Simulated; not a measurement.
Q: InAs (zinc blende, F-43m) is relaxed with DFT-r²SCAN with PAW potentials. What lattice parameters of the conventional cell result?

A: a = 6.108 Å.

Q: Is it a metal or does it have a gap at this level?

A: A gap of 0.08 eV, direct.

Measured, for comparison: gap (eV) 0.44 [E0, Γ; static lattice; as given in arXiv:2302.06325] against 0.08 (no spin–orbit coupling); a (Å) 6.047 [static lattice; 0 K; as given in Daniel Mejia-Rodriguez, S. B. Trickey, Physical review. B. (2018), arXiv:1807.09216] against 6.108. The calculation is for a static lattice.

The r²SCAN relaxation kept the symmetry of its start. Scalar-relativistic: spin–orbit coupling is off unless named, which matters more the heavier the elements.

Potentials: the earlier of the program's two PAW sets. The files were generated under PBE; for other functionals the program regenerates the frozen cores, and for LDA and PBEsol the local potential too.
